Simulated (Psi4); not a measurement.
**HNO (nitroxyl) at BHLYP/def2-TZVPPD**

What is the energy change on altering one bond length of HNO (nitroxyl) at BHLYP/def2-TZVPPD? 

The results are computed with Psi4 1.11.

1 further run of the same task is left out (set aside as unsound or not needed).

**Measured values to compare with.**

NIST CCCBDB quotes, for the gas: dipole moment 1.67 D.

How close the calculation comes is told below.

## Step 1: The molecule

HNO has 3 atoms, charge 0, and is taken as a singlet. SMILES: `N=O`. The coordinates come from a PBE0-D4/def2-TZVP relaxation.

Bond lengths: N1–O2 1.190 Å, N1–H3 1.063 Å. Angles: O2–N1–H3 108.9°.

## Step 2: Energy and gradient at BHLYP/def2-TZVPPD

hno.dat

```
memory 2200 MB

molecule m {
  0 1
  N
  O 1 R2
  H 1 R3 2 A3

  R2 = 1.189845
  R3 = 1.063359
  A3 = 108.86126
  symmetry c1
}

set {
  basis def2-TZVPPD
  reference rks
  puream true
  e_convergence 1e-09
  d_convergence 1e-08
  scf_type pk
  dft_radial_points 99
  dft_spherical_points 590
}

energy_value, wavefunction = gradient("bhhlyp", return_wfn=True)
oeprop(wavefunction, "WIBERG_LOWDIN_INDICES", "MAYER_INDICES", "QUADRUPOLE", title="BHHLYP")
print_variables()
```

Command:

```sh
$ psi4 -n 1 hno.dat hno.out
```

hno.out:

```text
[...]
  Running in c1 symmetry.
[...]
  Nuclear repulsion =   30.697200196618560
[...]
  Multiplicity = 1
[...]
  Nalpha       = 8
  Nbeta        = 8
[...]
    Number of basis functions: 94
[...]
   @RKS iter   1:  -130.41851577068590   -4.26963e-01   3.22824e-03 ADIIS/DIIS
[...]
   @RKS iter  10:  -130.45560478982452   -9.89075e-12   5.44299e-09 DIIS
[...]
    Orbital Energies [Eh]
    ---------------------
    Doubly Occupied:
       1A    -19.774006     2A    -14.939559     3A     -1.336613
       4A     -0.837054     5A     -0.632738     6A     -0.552825
       7A     -0.536135     8A     -0.325023
[...]
  @RKS Final Energy:  -130.45560478982452
   => Energetics <=
    Nuclear Repulsion Energy =             30.6972001966185601
    One-Electron Energy =                -238.5647164451617641
    Two-Electron Energy =                  85.5666793104188486
    DFT Exchange-Correlation Energy =      -8.1547678517001572
    Empirical Dispersion Energy =           0.0000000000000000
    VV10 Nonlocal Energy =                  0.0000000000000000
    Total Energy =                       -130.4556047898245197
[...]
  -Total Gradient:
     Atom            X                  Y                   Z
    ------   -----------------  -----------------  -----------------
       1        0.012462496750     0.015156116850    -0.000000001897
       2        0.000261019672    -0.019812337920     0.000000000601
       3       -0.012723576349     0.004655403964     0.000000001297
[...]
 Multipole Moments:
 ------------------------------------------------------------------------------------
     Multipole            Electronic (a.u.)      Nuclear  (a.u.)        Total (a.u.)
 ------------------------------------------------------------------------------------
 L = 1.  Multiply by 2.5417464519 to convert [e a0] to [Debye]
 Dipole X            :          0.3406031           -0.9126142           -0.5720110
 Dipole Y            :         -0.4898452            0.8826396            0.3927944
 Dipole Z            :         -0.0000000            0.0000000           -0.0000000
 Magnitude           :                                                    0.6938905
 L = 2.  Multiply by 1.3450342976 to convert [e a0^2] to [Debye ang]
 Quadrupole XX       :        -11.5903749            3.4419809           -8.1483940
 Quadrupole XY       :          2.1671036           -3.3462240           -1.1791204
[...]
```

It took 24 s on 1 thread of Intel Xeon at 2.50GHz (Skylake/Cascade Lake), shared host; peak memory 0.8 GiB.

## Step 3: The distorted shape, same level

job.py

```python
import psi4

psi4.set_memory(2200000000)
psi4.set_num_threads(1)
psi4.set_output_file('hno.out', False)

mol = psi4.geometry("""
0 1
N     -0.227324     0.619652    -0.050496
O      0.811676     0.704062     0.523164
H     -0.471600    -0.709980    -0.339350
units angstrom
symmetry c1
""")

psi4.set_options({
    'basis': 'def2-TZVPPD',
    'puream': True,
    'e_convergence': 1e-09,
    'd_convergence': 1e-08,
    'scf_type': 'pk',
    'dft_radial_points': 99,
    'dft_spherical_points': 590,
})

E, wfn = psi4.gradient("bhhlyp", return_wfn=True)
print('gradient / Eh bohr^-1')
print(E.np.round(6))
print(f'energy = {wfn.energy():.10f} Eh')
```

Command:

```sh
$ python job.py
```

hno.out:

```text
[...]
  Running in c1 symmetry.
[...]
  Nuclear repulsion =   29.605711767497866
[...]
  Multiplicity = 1
[...]
  Nalpha       = 8
  Nbeta        = 8
[...]
    Number of basis functions: 94
[...]
   @RKS iter   1:  -130.37527342318836   -5.13141e-01   3.46581e-03 DIIS/ADIIS
[...]
   @RKS iter  11:  -130.42038039996191   -1.98952e-12   1.80786e-09 DIIS
[...]
    Orbital Energies [Eh]
    ---------------------
    Doubly Occupied:
       1A    -19.794529     2A    -14.977650     3A     -1.347759
       4A     -0.800000     5A     -0.610302     6A     -0.563585
       7A     -0.548834     8A     -0.319777
[...]
  @RKS Final Energy:  -130.42038039996191
   => Energetics <=
    Nuclear Repulsion Energy =             29.6057117674978656
    One-Electron Energy =                -236.2935859010196111
    Two-Electron Energy =                  84.3661789318493192
    DFT Exchange-Correlation Energy =      -8.0986851982894983
    Empirical Dispersion Energy =           0.0000000000000000
    VV10 Nonlocal Energy =                  0.0000000000000000
    Total Energy =                       -130.4203803999619140
[...]
 Multipole Moments:
 ------------------------------------------------------------------------------------
     Multipole            Electronic (a.u.)      Nuclear  (a.u.)        Total (a.u.)
 ------------------------------------------------------------------------------------
 L = 1.  Multiply by 2.5417464519 to convert [e a0] to [Debye]
 Dipole X            :          0.6903747           -0.8890788           -0.1987041
 Dipole Y            :          0.9062618           -1.2530263           -0.3467645
 Dipole Z            :          0.0000000            0.0000000            0.0000000
 Magnitude           :                                                    0.3996610
[...]
  -Total Gradient:
     Atom            X                  Y                   Z
    ------   -----------------  -----------------  -----------------
       1       -0.048660858004     0.068844087408     0.000000000707
       2        0.067026736382     0.003880370969    -0.000000000270
       3       -0.018366750000    -0.072725102673    -0.000000000437
[...]
```

Standard output:

```text
gradient / Eh bohr^-1
[[-0.048661  0.068844  0.      ]
 [ 0.067027  0.00388  -0.      ]
 [-0.018367 -0.072725 -0.      ]]
energy = -130.4203804000 Eh
```

Wall time 25 s (1 thread of Intel Xeon at 2.50GHz (Skylake/Cascade Lake), shared host); peak memory 0.8 GiB.

## Step 4: Results

At BHLYP/def2-TZVPPD:

| quantity | value |
| --- | --- |
| first shape: total energy | -130.45560 Eh |
| first shape: dipole moment | 1.76 D |
| first shape: HOMO energy | -8.84 eV |
| first shape: LUMO energy | -1.34 eV |
| first shape: HOMO–LUMO gap | 7.50 eV |
| first shape: largest force on an atom | 1.019 eV/Å |
| distorted shape: total energy | -130.42038 Eh |
| distorted shape: dipole moment | 1.02 D |
| distorted shape: HOMO energy | -8.70 eV |
| distorted shape: LUMO energy | -1.54 eV |
| distorted shape: HOMO–LUMO gap | 7.16 eV |
| distorted shape: largest force on an atom | 4.335 eV/Å |
| energy change with the N1–H3 bond stretched from 1.063 to 1.382 Å | 0.959 eV |

**Reading.** With the N1–H3 bond stretched from 1.063 to 1.382 Å the energy rises by 0.96 eV (92.5 kJ/mol). The first shape isn't relaxed at this level, so the change isn't measured from a minimum. The largest force (first shape) is 1.02 eV/Å: the shape isn't a stationary point for this species at this level. The measured dipole moment is 1.67 D (NIST CCCBDB); the computed value is 0.09 D (6 %) too high.
